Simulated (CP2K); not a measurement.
# C4H4 (1-buten-3-yne): revPBE-D3(BJ)/TZV2P-MOLOPT-PBE-GTH (core potential), part 2 of 2

CP2K 2026.2. Earlier steps stand in the parts before.

## 3. The distorted shape, same level

Input file qs.inp:

```
&FORCE_EVAL
   METHOD QUICKSTEP
   &DFT
      BASIS_SET_FILE_NAME BASIS_MOLOPT_UZH
      POTENTIAL_FILE_NAME POTENTIAL_UZH
      CHARGE 0
      MULTIPLICITY 1
      &QS
         METHOD GPW
         EPS_DEFAULT 1.0E-10
      &END QS
      &MGRID
         CUTOFF 400
         REL_CUTOFF 50
         NGRIDS 4
      &END MGRID
      &POISSON
         PERIODIC NONE
         POISSON_SOLVER MULTIPOLE
      &END POISSON
      &SCF
         SCF_GUESS ATOMIC
         EPS_SCF 1.0E-06
         MAX_SCF 30
         &OT ON
            MINIMIZER DIIS
            PRECONDITIONER FULL_ALL
         &END OT
         &OUTER_SCF
            EPS_SCF 1.0E-06
            MAX_SCF 10
         &END OUTER_SCF
      &END SCF
      &XC
         &XC_FUNCTIONAL
            &PBE
               PARAMETRIZATION REVPBE
            &END PBE
         &END XC_FUNCTIONAL
         &VDW_POTENTIAL
            POTENTIAL_TYPE PAIR_POTENTIAL
            &PAIR_POTENTIAL
               TYPE DFTD3(BJ)
               PARAMETER_FILE_NAME dftd3.dat
               REFERENCE_FUNCTIONAL revPBE
               R_CUTOFF 15
            &END PAIR_POTENTIAL
         &END VDW_POTENTIAL
      &END XC
      &PRINT
         &MOMENTS
            PERIODIC F
            REFERENCE COM
            MAX_MOMENT 1
         &END MOMENTS
         &MO_CUBES
            NLUMO 1
            NHOMO -1
            WRITE_CUBE F
         &END MO_CUBES
         &HIRSHFELD OFF
         &END HIRSHFELD
      &END PRINT
   &END DFT
   &SUBSYS
      &CELL
         ABC [angstrom] 10.2 11.3 9.5
         PERIODIC NONE
      &END CELL
      &COORD
         UNIT bohr
         C     -1.8736956     2.8015889    -1.5440442
         C     -0.4619757     1.3952547    -0.4494392
         C      1.2419337    -0.2034158     0.8620874
         C      1.0346685    -2.7097218     0.9660223
         H     -3.3207590     4.2163380    -2.6633422
         H      2.7960633     0.7333592     1.8246761
         H      2.3990319    -3.8303482     2.0003450
         H     -0.4938743    -3.6949305     0.0258080
      &END COORD
      &TOPOLOGY
         &CENTER_COORDINATES
         &END CENTER_COORDINATES
      &END TOPOLOGY
      &KIND C
         BASIS_SET TZV2P-MOLOPT-PBE-GTH-q4
         POTENTIAL GTH-PBE-q4
      &END KIND
      &KIND H
         BASIS_SET TZV2P-MOLOPT-PBE-GTH-q1
         POTENTIAL GTH-PBE-q1
      &END KIND
   &END SUBSYS
&END FORCE_EVAL

&GLOBAL
   PROJECT qs
   RUN_TYPE ENERGY
   PRINT_LEVEL MEDIUM
&END GLOBAL
```

Started as:

```console
$ OMP_NUM_THREADS=1 cp2k.psmp -i qs.inp > qs.out 2>&1
```

The program printed:

```text
CP2K| version string:                                       CP2K version 2026.2
 CP2K| Input file name                                                    qs.inp

 GLOBAL| Basis set file name                                    BASIS_MOLOPT_UZH
 GLOBAL| Potential file name                                       POTENTIAL_UZH
 GLOBAL| Coordinate file name                                      __STD_INPUT__
 GLOBAL| Method name                                                        CP2K
 GLOBAL| Project name                                                         qs
 GLOBAL| Run type                                                         ENERGY
 GLOBAL| FFT library                                                       FFTW3
 GLOBAL| Diagonalization library                                       ScaLAPACK
 GLOBAL| Global print level                                               MEDIUM
 GLOBAL| Total number of message passing processes                             1
 GLOBAL| Number of threads for this process                                    1
 GLOBAL| CPU model name                                                  UNKNOWN

 CELL| Volume [angstrom^3]:                                          1094.970000
 CELL| Vector a [angstrom]:      10.200     0.000     0.000   |a| =    10.200000
 CELL| Vector b [angstrom]:       0.000    11.300     0.000   |b| =    11.300000
 CELL| Vector c [angstrom]:       0.000     0.000     9.500   |c| =     9.500000
 CELL| Angle (b,c), alpha [degree]:                                    90.000000
 CELL| Angle (a,c), beta  [degree]:                                    90.000000
 CELL| Angle (a,b), gamma [degree]:                                    90.000000
 CELL| Numerically orthorhombic:                                             YES
 CELL| Periodicity                                                          NONE

 GENERATE|  Preliminary Number of Bonds generated:                             0
 GENERATE|  Achieved consistency in connectivity generation.

 PW_GRID| Information for grid number                                          1
 PW_GRID| Cutoff [a.u.]                                                     24.9
 PW_GRID| spherical cutoff:                                                   NO
 PW_GRID|   Bounds   1              0      49                Points:          50
 PW_GRID|   Bounds   2              0      49                Points:          50
 PW_GRID|   Bounds   3              0      49                Points:          50
 PW_GRID| Volume element (a.u.^3)  0.5911E-01     Volume (a.u.^3)      7389.2239
 PW_GRID| Grid span                                                    HALFSPACE

 DFT| Spin restricted Kohn-Sham (RKS) calculation                            RKS
 DFT| Multiplicity                                                             1
 DFT| Number of spin states                                                    1
 DFT| Charge                                                                   0
 DFT| Self-interaction correction (SIC)                                       NO
 DFT| Cutoffs: density                                              1.000000E-10
 DFT|          gradient                                             1.000000E-10
 DFT|          tau                                                  1.000000E-10
 DFT|          cutoff_smoothing_range                               0.000000E+00
 DFT| XC density smoothing                                                  NONE
 DFT| XC derivatives                                                          PW

 FUNCTIONAL| PBE:

 vdW POTENTIAL|                                                   Pair Potential
 vdW POTENTIAL|          DFT-D3 (Version 3.1)
 vdW POTENTIAL|          Potential Form: S. Grimme et al, JCP 132: 154104 (2010)
 vdW POTENTIAL|          BJ Damping: S. Grimme et al, JCC 32: 1456 (2011)
 vdW POTENTIAL|          Cutoff Radius [Bohr]:                             28.35
 vdW POTENTIAL|          s6 Scaling Factor:                               1.0000
 vdW POTENTIAL|          a1 Damping Factor:                               0.5238
 vdW POTENTIAL|          s8 Scaling Factor:                               2.3550
 vdW POTENTIAL|          a2 Damping Factor:                               3.5016
 vdW POTENTIAL|          Cutoff for CN calculation:                   0.1000E-05

 QS| Method:                                                                 GPW
 QS| Density plane wave grid type                        NON-SPHERICAL FULLSPACE
 QS| Number of grid levels:                                                    4
 QS| Density cutoff [a.u.]:                                                200.0
 QS| Multi grid cutoff [a.u.]: 1) grid level                               200.0
 QS|                           2) grid level                                66.7
 QS|                           3) grid level                                22.2
 QS|                           4) grid level                                 7.4
 QS| Grid level progression factor:                                          3.0
 QS| Relative density cutoff [a.u.]:                                        25.0
 QS| Interaction thresholds: eps_pgf_orb:                                1.0E-05
 QS|                         eps_filter_matrix:                          0.0E+00
 QS|                         eps_core_charge:                            1.0E-12
 QS|                         eps_rho_gspace:                             1.0E-10
 QS|                         eps_rho_rspace:                             1.0E-10
 QS|                         eps_gvg_rspace:                             1.0E-05
 QS|                         eps_ppl:                                    1.0E-02
[... 133 lines left out ...]
  Step     Update method      Time    Convergence         Total energy    Change
[... 1 line left out ...]
  Decoupling Energy:                                               0.0045812552
[... 1 line left out ...]
  Decoupling Energy:                                               0.0126569225
[... 1 line left out ...]
  Decoupling Energy:                                               0.0002368647
[... 1 line left out ...]
  Decoupling Energy:                                               0.0004279622
[... 1 line left out ...]
  Decoupling Energy:                                               0.0000046296
[... 1 line left out ...]
  Decoupling Energy:                                               0.0000525947
[... 1 line left out ...]
  Decoupling Energy:                                               0.0000136280
[... 1 line left out ...]
  Decoupling Energy:                                               0.0000138258
[... 1 line left out ...]
  Decoupling Energy:                                               0.0000138874
[... 1 line left out ...]
  Decoupling Energy:                                               0.0000121499
[... 1 line left out ...]
  Decoupling Energy:                                               0.0000149820
[... 1 line left out ...]
  Decoupling Energy:                                               0.0000134771
[... 1 line left out ...]
  Decoupling Energy:                                               0.0000140965
[... 1 line left out ...]
  Decoupling Energy:                                               0.0000140946
[... 1 line left out ...]
  Decoupling Energy:                                               0.0000140444
[... 1 line left out ...]
  Decoupling Energy:                                               0.0000140860
    16 OT DIIS     0.15E+00    1.2     0.00007198       -25.0715269241 -9.79E-07
  Decoupling Energy:                                               0.0000140865
    17 OT DIIS     0.15E+00    1.1     0.00004764       -25.0715272067 -2.83E-07
  Decoupling Energy:                                               0.0000140543
    18 OT DIIS     0.15E+00    1.2     0.00002501       -25.0715273393 -1.33E-07
  Decoupling Energy:                                               0.0000140978
    19 OT DIIS     0.15E+00    1.2     0.00001652       -25.0715273834 -4.41E-08
  Decoupling Energy:                                               0.0000140547
    20 OT DIIS     0.15E+00    1.2     0.00001085       -25.0715274004 -1.70E-08
  Decoupling Energy:                                               0.0000140729
    21 OT DIIS     0.15E+00    1.2     0.00000694       -25.0715274079 -7.44E-09
  Decoupling Energy:                                               0.0000140692
    22 OT DIIS     0.15E+00    1.1     0.00000492       -25.0715274112 -3.31E-09
  Decoupling Energy:                                               0.0000140670
    23 OT DIIS     0.15E+00    1.1     0.00000383       -25.0715274126 -1.45E-09
  Decoupling Energy:                                               0.0000140682
    24 OT DIIS     0.15E+00    1.2     0.00000244       -25.0715274133 -7.00E-10
  Decoupling Energy:                                               0.0000140674
    25 OT DIIS     0.15E+00    1.1     0.00000169       -25.0715274138 -4.45E-10
  Decoupling Energy:                                               0.0000140664
    26 OT DIIS     0.15E+00    1.2     0.00000109       -25.0715274139 -1.67E-10
  Decoupling Energy:                                               0.0000140678
    27 OT DIIS     0.15E+00    1.2     0.00000068       -25.0715274140 -9.83E-11

  *** SCF run converged in    27 steps ***

  Electronic density on regular grids:        -20.0000000000       -0.0000000000
  Core density on regular grids:               19.9999999984       -0.0000000016
  Total charge density on r-space grids:       -0.0000000016
  Total charge density g-space grids:          -0.0000000016

  Overlap energy of the core charge distribution:               0.00001661520355
  Self energy of the core charge distribution:                -58.95207944829344
  Core Hamiltonian energy:                                     18.44044587991227
  Hartree energy:                                              23.74288883509344
  Exchange-correlation energy:                                 -8.29014640313390
  Dispersion energy:                                           -0.01265289281973

  Total energy:                                               -25.07152741403781

  outer SCF iter =    1 RMS gradient =   0.68E-06 energy =        -25.0715274140
  outer SCF loop converged in   1 iterations or   27 steps

 !-----------------------------------------------------------------------------!
                     Mulliken Population Analysis

 #  Atom  Element  Kind  Atomic population                           Net charge
       1     C        1          4.156000                             -0.156000
       2     C        1          3.988163                              0.011837
       3     C        1          3.861778                              0.138222
[... 4 lines of this table left out ...]
       8     H        2          1.006443                             -0.006443
 # Total charge                             20.000000                 -0.000000

 !-----------------------------------------------------------------------------!

 ELECTRIC/MAGNETIC MOMENTS
  Reference Point [Bohr]              9.91304700     10.73018501      9.29253988
  Charges
    Electronic=    -20.00000000    Core=    20.00000000    Total=    -0.00000000
  Dipoles are based on the traditional operator.
  Dipole moment [Debye]
    X=  0.1090426E+00 Y= -0.2174814E+00 Z=  0.9537227E-01  Total=      0.2613127

  Eigenvalues of the occupied subspace spin            1
 ---------------------------------------------
      -0.73572558     -0.66508969     -0.56001090     -0.46391834
      -0.43094633     -0.40172544     -0.33872729     -0.30569536
      -0.24791602     -0.22243876
 Fermi Energy [eV] :   -6.052866

  Using OT eigensolver for additional unoccupied orbitals spin            1
  Lowest Eigenvalues of the unoccupied subspace spin            1
 -----------------------------------------------------
 WARNING : did not converge in ot_eigensolver
 number of iterations          299  exceeded maximum
 current gradient / target gradient   2.2420049331403490E-005  /    1.0000000000000001E-005
      -0.06573832

 HOMO - LUMO gap [eV] :    4.264036

 ENERGY| Total FORCE_EVAL ( QS ) energy [hartree]            -25.071527414037810

 MEMORY| Estimated peak process memory [MiB]                                 861

 -------------------------------------------------------------------------------
 ----                             MULTIGRID INFO                            ----
 -------------------------------------------------------------------------------
 count for grid        1:          10739          cutoff [a.u.]          200.00
 count for grid        2:           7195          cutoff [a.u.]           66.67
 count for grid        3:           3690          cutoff [a.u.]           22.22
 count for grid        4:           1966          cutoff [a.u.]            7.41
 total gridlevel count  :          23590

 -------------------------------------------------------------------------------
 -                                                                             -
 -                                T I M I N G                                  -
 -                                                                             -
 -------------------------------------------------------------------------------
 SUBROUTINE                       CALLS  ASD         SELF TIME        TOTAL TIME
                                MAXIMUM       AVERAGE  MAXIMUM  AVERAGE  MAXIMUM
 CP2K                                 1  1.0    0.118    0.118   32.985   32.985
 qs_energies                          1  2.0    0.000    0.000   32.457   32.457
 scf_env_do_scf                       1  3.0    0.000    0.000   31.181   31.181
 scf_env_do_scf_inner_loop           27  4.0    0.002    0.002   30.118   30.118
 qs_ks_update_qs_env                 28  5.0    0.000    0.000   26.356   26.356
 rebuild_ks_matrix                   27  6.0    0.000    0.000   26.354   26.354
 qs_ks_build_kohn_sham_matrix        27  7.0    0.003    0.003   26.354   26.354
 qs_vxc_create                       27  8.0    0.000    0.000   20.024   20.024
 xc_vxc_pw_create                    27  9.0    0.254    0.254   20.023   20.023
 fft_wrap_pw1pw2                    465 10.3    0.007    0.007   16.742   16.742
 fft_wrap_pw1pw2_200                300 11.8    0.111    0.111   16.155   16.155
 xc_rho_set_and_dset_create          27 10.0    0.163    0.163   12.261   12.261
 fft3d_s                            466 12.3   10.006   10.006   10.014   10.014
 xc_pw_derive                       162 11.0    0.002    0.002    9.797    9.797
 xc_functional_eval                  27 11.0    0.000    0.000    8.386    8.386
 -------------------------------------------------------------------------------

 -------------------------------------------------------------------------------
```

Wall time 33 s (1 thread of Arm Neoverse V2, shared host); peak memory 0.84 GiB.

## 4. What came out

The summary covers parts 1 to 2.

Level: revPBE-D3(BJ)/TZV2P-MOLOPT-PBE-GTH (core potential).

| quantity | value |
| --- | --- |
| first shape: total energy | -25.08459 Eh |
| first shape: dipole moment | 0.41 D |
| first shape: HOMO energy | -6.08 eV |
| first shape: LUMO energy | -1.82 eV |
| first shape: HOMO–LUMO gap | 4.26 eV |
| first shape: dispersion energy | -33.36 kJ/mol |
| distorted shape: total energy | -25.07153 Eh |
| distorted shape: dipole moment | 0.26 D |
| distorted shape: HOMO energy | -6.05 eV |
| distorted shape: LUMO energy | -1.79 eV |
| distorted shape: HOMO–LUMO gap | 4.26 eV |
| distorted shape: dispersion energy | -33.22 kJ/mol |
| energy change with the C1–H5 bond stretched from 1.064 to 1.224 Å | 0.355 eV |

With the C1–H5 bond stretched from 1.064 to 1.224 Å the energy rises by 0.36 eV (34.3 kJ/mol). The first shape isn't relaxed at this level, so the change isn't measured from a minimum. Experiment gives 0.22 D for the dipole moment (NIST CCCBDB), so the computed value is 0.19 D (88 %) too high.
